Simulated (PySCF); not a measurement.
**SiH4 (SMILES [H][Si]([H])([H])[H]): PBE0/STO-3G**

What is the energy change on altering one bond length of SiH4 at PBE0/STO-3G? The job is set up through a Python script.

The results are computed with PySCF 2.14.0.

13 further runs of the same task are left out: 1 that didn't finish, 12 set aside as unsound or not needed.

### Step 1. The molecule

The species is SiH4 (5 atoms), meant as a singlet with charge 0. As SMILES, `[H][Si]([H])([H])[H]`. The coordinates come from a GFN2-xTB relaxation.

Bond lengths: Si1–H2 1.461 Å, Si1–H3 1.461 Å, Si1–H4 1.461 Å, Si1–H5 1.461 Å. Angles: H2–Si1–H3 109.5°, H2–Si1–H4 109.5°, H2–Si1–H5 109.5°, H3–Si1–H4 109.5°, H3–Si1–H5 109.5°, H4–Si1–H5 109.5°.

### Step 2. A single-point energy at PBE0/STO-3G

run.py reads:

```python
from pyscf import gto, dft

system = gto.M(
    atom='''
Si   0.000060  -0.000040   0.000090
H    0.011300  -0.019430   1.460880
H    1.373450   0.011260  -0.497760
H   -0.696580   1.196700  -0.465720
H   -0.688230  -1.188490  -0.497490
''',
    verbose=3,
    basis='sto-3g',
    max_memory=1860,
)

ks = dft.RKS(system, xc='pbe0')
ks.grids.level = 5
ks.conv_tol = 1e-10
ks.kernel()
if not ks.converged:
    ks = ks.newton().run(ks.mo_coeff, ks.mo_occ)

e_final = ks.e_tot
print('Final energy', e_final)
```

Started as:

```sh
$ OMP_NUM_THREADS=1 python run.py
```

Log:

```text
converged SCF energy = -288.393193710987
Final energy -288.3931937109872
```

It took 1.6 s on 1 thread of Arm Neoverse V1, shared host; peak memory 0.17 GiB.

### Step 3. The distorted shape at the same level

calc.py reads:

```python
from pyscf import gto, dft

molecule = gto.M(
    atom=[
    ('Si', (-1.098660, -0.009080, 0.398373)),
    ('H', (-1.087420, -0.028470, 1.859163)),
    ('H', (1.373450, 0.011260, -0.497760)),
    ('H', (-1.795300, 1.187660, -0.067437)),
    ('H', (-1.786950, -1.197530, -0.099207)),
],
    basis='sto-3g',
    charge=0,
    max_memory=1860,
    verbose=4,
    spin=0,
)

ks = dft.RKS(molecule)
ks.xc = 'pbe0'
ks.conv_tol = 1e-10
ks.grids.level = 5
ks.kernel()
if not ks.converged:
    ks = ks.newton().run(ks.mo_coeff, ks.mo_occ)

e_tot = ks.e_tot
print('E(%s) = %.9f' % ('PBE0', e_tot))
```

Started as:

```sh
$ OMP_NUM_THREADS=1 python calc.py
```

Log:

```text
PySCF version 2.14.0

[INPUT] num. atoms = 5
[INPUT] num. electrons = 18
[INPUT] charge = 0
[INPUT] spin (= nelec alpha-beta = 2S) = 0
[INPUT] symmetry False subgroup None
[INPUT] Mole.unit = angstrom
[INPUT] Symbol           X                Y                Z      unit          X                Y                Z       unit  Magmom
[INPUT]  1 Si    -1.098660000000  -0.009080000000   0.398373000000 AA   -2.076166504015  -0.017158713211   0.752815865421 Bohr   0.0
[INPUT]  2 H     -1.087420000000  -0.028470000000   1.859163000000 AA   -2.054925982375  -0.053800502766   3.513308890925 Bohr   0.0
[INPUT]  3 H      1.373450000000   0.011260000000  -0.497760000000 AA    2.595444345784   0.021278316163  -0.940630075764 Bohr   0.0
[INPUT]  4 H     -1.795300000000   1.187660000000  -0.067437000000 AA   -3.392625311432   2.244352129101  -0.127437460662 Bohr   0.0
[INPUT]  5 H     -1.786950000000  -1.197530000000  -0.099207000000 AA   -3.376846098292  -2.263003725950  -0.187474059640 Bohr   0.0

nuclear repulsion = 19.1623150634611
number of shells = 9
number of NR pGTOs = 39
number of NR cGTOs = 13
basis = sto-3g
ecp = {}

******** <class 'pyscf.dft.rks.RKS'> ********
method = RKS
initial guess = minao
damping factor = 0
level_shift factor = 0
DIIS = <class 'pyscf.scf.diis.CDIIS'>
diis_start_cycle = 1
diis_space = 8
diis_damp = 0
SCF conv_tol = 1e-10
SCF conv_tol_grad = None
SCF max_cycles = 50
direct_scf = True
direct_scf_tol = 1e-13
XC library pyscf.dft.libxc version 7.0.0
    S. Lehtola, C. Steigemann, M. J.T. Oliveira, and M. A.L. Marques.,  SoftwareX 7, 1–5 (2018)
XC functionals = pbe0
radial grids:
    Treutler-Ahlrichs [JCP 102, 346 (1995); DOI:10.1063/1.469408] (M4) radial grids

becke partition: Becke, JCP 88, 2547 (1988); DOI:10.1063/1.454033
pruning grids: <function nwchem_prune>
grids dens level: 5
symmetrized grids: False
atomic radii adjust function: <function treutler_atomic_radii_adjust>
small_rho_cutoff = 0
Set gradient conv threshold to 1e-05
Initial guess from minao.
tot grids = 137712
init E= -287.756919493612
  HOMO = -0.198320480330104  LUMO = -0.0566027022973538  gap/eV = 3.85634
cycle= 1 E= -288.161272852565  delta_E= -0.404  |g|= 0.23  |ddm|= 2.13
  HOMO = -0.150656597932145  LUMO = 0.0704146174867253  gap/eV = 6.01565
cycle= 2 E= -287.996126671322  delta_E= 0.165  |g|= 0.455  |ddm|= 1.73
  HOMO = -0.152111584643678  LUMO = 0.0199761209719734  gap/eV = 4.68274
cycle= 3 E= -288.193825655259  delta_E= -0.198  |g|= 0.0696  |ddm|= 1.42
  HOMO = -0.152117671673552  LUMO = 0.0221039217253387  gap/eV = 4.74081
cycle= 4 E= -288.196536279754  delta_E= -0.00271  |g|= 0.0314  |ddm|= 0.0922
  HOMO = -0.155016064157237  LUMO = 0.021390882944037  gap/eV = 4.80028
cycle= 5 E= -288.197077930362  delta_E= -0.000542  |g|= 0.0109  |ddm|= 0.0429
  HOMO = -0.154723345495244  LUMO = 0.021817337193532  gap/eV = 4.80392
cycle= 6 E= -288.197157678968  delta_E= -7.97e-05  |g|= 0.00119  |ddm|= 0.0221
  HOMO = -0.154690457562701  LUMO = 0.0218463529793277  gap/eV = 4.80381
cycle= 7 E= -288.197158621745  delta_E= -9.43e-07  |g|= 9.72e-05  |ddm|= 0.0029
  HOMO = -0.154696340510659  LUMO = 0.0218426189268053  gap/eV = 4.80387
cycle= 8 E= -288.197158628146  delta_E= -6.4e-09  |g|= 1.67e-06  |ddm|= 0.000216
  HOMO = -0.154696506688361  LUMO = 0.0218425498756709  gap/eV = 4.80387
cycle= 9 E= -288.197158628148  delta_E= -2.16e-12  |g|= 1.29e-07  |ddm|= 3.52e-06
  HOMO = -0.154696542756032  LUMO = 0.0218425316257756  gap/eV = 4.80387
Extra cycle  E= -288.197158628148  delta_E= 4.55e-13  |g|= 3.74e-07  |ddm|= 1.14e-06
converged SCF energy = -288.197158628148
E(PBE0) = -288.197158628
```

Run time: 1.9 s. Hardware: 1 thread of Arm Neoverse V1, shared host; peak memory 0.17 GiB.

### Step 4. What came out

Level: PBE0/STO-3G.

```
                                                          quantity          value
                                         first shape: total energy  -288.39319 Eh
                                        first shape: dipole moment         0.00 D
                                          first shape: HOMO energy       -8.21 eV
                                          first shape: LUMO energy        9.32 eV
                                        first shape: HOMO–LUMO gap       17.53 eV
                                     distorted shape: total energy  -288.19716 Eh
                                    distorted shape: dipole moment         0.93 D
                                      distorted shape: HOMO energy       -4.21 eV
                                      distorted shape: LUMO energy        0.59 eV
                                    distorted shape: HOMO–LUMO gap        4.80 eV
energy change with the Si1–H3 bond stretched from 1.461 to 2.630 Å       5.334 eV
```

What this shows: With the Si1–H3 bond stretched from 1.461 to 2.630 Å the energy rises by 5.33 eV (123 kcal/mol). The first shape isn't relaxed at this level, so the change isn't measured from a minimum. A restricted reference can't describe the breaking bond well at this length. The minimal basis adds a large error of its own. Mulliken charges (distorted shape) run from -0.12 on H3 to +0.44 on Si1.
